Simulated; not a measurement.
System: antifluorite Mg₂Sn. Method: r²SCAN+SOC (PAW).

Numerical settings: plane-wave cutoff 560 eV, 10×10×10 k mesh, Fermi–Dirac smearing 0.01 eV, PAW data made under PBE.

Cell (relaxed at this level):

```cif
data_Mg2Sn
_chemical_formula_sum 'Mg2 Sn1'
_space_group_name_H-M_alt 'P 1'
_space_group_IT_number 1
_cell_length_a 4.77966
_cell_length_b 4.77966
_cell_length_c 4.77966
_cell_angle_alpha 60.000
_cell_angle_beta 60.000
_cell_angle_gamma 60.000
loop_
_space_group_symop_operation_xyz
  'x, y, z'
loop_
_atom_site_label
_atom_site_type_symbol
_atom_site_fract_x
_atom_site_fract_y
_atom_site_fract_z
_atom_site_occupancy
Mg1 Mg 0.25000 0.25000 0.25000 1
Mg2 Mg 0.75000 0.75000 0.75000 1
Sn1 Sn 0.00000 0.00000 0.00000 1
```

Task: Estimate the bulk modulus, band gap, smallest direct gap on the k points sampled and pressure derivative B′ of the bulk modulus that the calculation returns.

Result: 
- bulk modulus = 45.9 GPa
- band gap = 0.04 eV (indirect)
- smallest direct gap on the k points sampled = 1.87 eV
- pressure derivative B′ of the bulk modulus = 4.2

Measured, for comparison: band gap 0.36 eV (temperature not stated, not corrected to a static lattice, indirect, Γ–X; as tabulated in Ryu et al. (2019), arXiv:1905.06140). Computed (rounded) less measured: band gap -0.32 eV.

The result took about 16 core-minutes (a rough figure).

The program is a first-principles code.
